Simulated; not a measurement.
With the unnamed program at the PBE level (PAW), MgS in the rock salt structure (Fm-3m) relaxes to a = 5.230 Å. Mg has 6 nearest neighbours from 2.61 Å (octahedral); S has 6 nearest neighbours from 2.61 Å (octahedral). Its formation energy from the elements is -1.44 eV/atom, with no fitted shifts.

It is gapped at this level: 2.76 eV (indirect). The valence maximum lies at Γ and the conduction minimum at X (3 equivalent valleys). The screened hybrid HSE06 puts the gap at 3.77 eV. Electrons at the band edge weigh 0.29, 0.29, 0.52 mₑ (principal values).

An equation-of-state fit gives a bulk modulus of 73.9 GPa. The relaxed-ion elastic constants in GPa are C11 = 139, C12 = 41.6, C44 = 54.0. The elastic constants imply a Debye temperature near 560 K. Perturbation theory gives ε∞ = 5.41. Letting the ions move raises it to ε0 = 16.4. Born charges are Mg +2.35, S -2.35 e. The phonon dispersion is stable (no imaginary branch). Without the LO–TO term the highest mode at Γ lies at 224 cm⁻¹. Bader charges are Mg +1.67, S -1.67 e.

Measured, for comparison: a (Å) 5.188 [static lattice; 0 K; as given in Tamar Goldzak, Xiao Wang, Hong-Zhou Ye et al., The Journal of Chemical Physics (2022), arXiv:2208.04865] against 5.230; B₀ (GPa) 81.0 [static lattice; 0 K; as given in Tamar Goldzak, Xiao Wang, Hong-Zhou Ye et al., The Journal of Chemical Physics (2022), arXiv:2208.04865] against 73.9; ω_TO (cm⁻¹) 240 [temperature not stated; as given in Artem Chmeruk, Maribel Núñez-Valdez, Applied Physics A (2023), arXiv:2212.11645] against 224. The calculation is for a static lattice.

The PBE relaxation kept the symmetry of its start. The references are the lowest solids computed at this level, not always the standard phases.

Potentials: the later of the program's two PAW sets.
